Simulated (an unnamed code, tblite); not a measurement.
**Band gap of 2H-SiC: levels of theory against measurement**

Reference value: 3.33 eV (measured, temperature not stated, no zero-point or thermal correction; as tabulated in Deguchi et al. (2016), arXiv:1512.06930).

Task: What do IPEA1-xTB, PBE, rVV10, r²SCAN-D4, r²SCAN50, Hartree–Fock, G0W0@PBEsol+SOC give, and how far is each from the reference?

Result: 
```json
[
 {"level (code)": "IPEA1-xTB (tblite)", "value (eV)": "2.50", "cell (Å³/atom)": "10.79", "difference (eV)": "-0.83"},
 {"level (code)": "PBE (unnamed code)", "value (eV)": "2.25 (indirect)", "cell (Å³/atom)": "10.34", "difference (eV)": "-1.08"},
 {"level (code)": "rVV10 (unnamed code)", "value (eV)": "2.49 (indirect)", "cell (Å³/atom)": "10.61", "difference (eV)": "-0.84"},
 {"level (code)": "r²SCAN-D4 (unnamed code)", "value (eV)": "2.64 (indirect)", "cell (Å³/atom)": "10.27", "difference (eV)": "-0.69"},
 {"level (code)": "r²SCAN50 (unnamed code)", "value (eV)": "5.58 (indirect)", "cell (Å³/atom)": "10.34", "difference (eV)": "+2.25"},
 {"level (code)": "Hartree–Fock (unnamed code)", "value (eV)": "9.58 (indirect)", "cell (Å³/atom)": "10.34", "difference (eV)": "+6.25"},
 {"level (code)": "G0W0@PBEsol+SOC (unnamed code)", "value (eV)": "3.31", "cell (Å³/atom)": "10.34", "difference (eV)": "-0.02"}
]
```

Leaving aside IPEA1-xTB (doubt noted below): Closest of the ranked levels: G0W0@PBEsol+SOC (-0.02 eV). Farthest off among them: Hartree–Fock (+6.25 eV).

Density-functional gaps are differences of (generalised) Kohn–Sham levels of a static lattice; semilocal ones lie below quasiparticle gaps as a rule. Measured gaps hold zero-point and thermal shifts unless a correction is named.  IPEA1-xTB, r²SCAN50, Hartree–Fock: the gap is read on the k mesh or supercell of the run alone and can be too large. IPEA1-xTB: this parameter set was refitted to ionisation energies, not structures. G0W0@PBEsol+SOC: the correction to the complete basis was taken at k points off the band edges. G0W0@PBEsol+SOC: spin–orbit coupling enters as the shift of the gap found with a semilocal functional. Values are at the measured cell; IPEA1-xTB at the level's own relaxed cell; rVV10 at the level's own relaxed cell; r²SCAN-D4 at the level's own relaxed cell. Cutoffs and k meshes differ between the levels. The unnamed code's density-functional and Hartree–Fock values are scalar-relativistic unless marked +SOC, with PAW data made under PBE.

Differences are worked out from the printed values.

The unnamed code is a quantum-chemistry and plane-wave program.
